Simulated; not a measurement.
## Data sheet: TiAl (DFT)

TiAl:
```
TiAl
1.0
    2.76469     0.00000     0.00000
    0.00000     2.76469     0.00000
    0.00000     0.00000     4.00395
Al Ti
1 1
Cartesian
  1.38234   1.38234   2.00197
  0.00000   0.00000   0.00000
```

Space group P4/mmm (No. 123), L1₀ or tetragonal B2; conventional cell a = b = 2.765 Å, c = 4.004 Å, α = β = γ = 90.00°.

Method: LDA in a plane-wave PAW code. The cell and atoms are relaxed at this level. Other levels are named where they apply.

### Cell and energy

```
Property                                                       Value
-----------------------------------------------------  -------------
Volume per atom                                             15.30 Å³
Density                                                   4.06 g/cm³
Formation energy from the elements (no fitted shifts)  -0.41 eV/atom
```

### Electronic structure

```
Item                                                                        Result
------------------------------------  --------------------------------------------
Electronic character                                             metallic (no gap)
Density of states at the Fermi level  0.89 states/eV per atom (mean over ±0.08 eV)
```

### Mechanics

```
Property                                                                                                  Result
--------------------------------------------  ------------------------------------------------------------------
Bulk modulus (Birch–Murnaghan fit)                                                                       127 GPa
Pressure derivative B′                                                                                       3.9
Elastic constants (relaxed ions, GPa)         C11 = 212, C12 = 69.8, C13 = 100, C33 = 180, C44 = 125, C66 = 37.6
Mechanical stability                                                      stable (all eigenvalues of C positive)
Hill bulk and shear moduli                                                                      127 and 70.6 GPa
Young's modulus                                                                                          179 GPa
Poisson's ratio                                                                                             0.27
Debye temperature from the elastic constants                                                               556 K
```

### Phonons

```
Item                                           Result
-----------------------------  ----------------------
Highest zone-centre frequency                318 cm⁻¹
Zone-centre stability          no imaginary mode at Γ
```

Measured values beside these (the calculation is for a static lattice, so differences also hold thermal and zero-point effects unless the basis says static lattice):

| quantity | measured | LDA | basis and source |
|---|---|---|---|
| c (Å) | 4.077 | 4.004 | temperature not stated; as given in Rajendra R. Zope, Y. Mishin, Physical review. B, Condensed matter (2003), arXiv:cond-mat/0306298 |
| ΔH_f (eV/atom) | -0.38 | -0.41 | temperature not stated; as given in Rajendra R. Zope, Y. Mishin, Physical review. B, Condensed matter (2003), arXiv:cond-mat/0306298 |

The LDA relaxation kept the symmetry of its start. No spin polarisation was allowed. As this level gives no gap, shear constants depend on the k-mesh and smearing (Fermi–Dirac, 0.1 eV here). As this level gives no gap, phonon frequencies hold no LO–TO term and depend on the k-mesh and smearing (Fermi–Dirac, 0.1 eV here). Axis ratios of metals converge slowly with the k-mesh, so a and c are less sure than the volume. The references are the lowest solids computed at this level, not always the standard phases.

Potentials: the later of the program's two PAW sets.
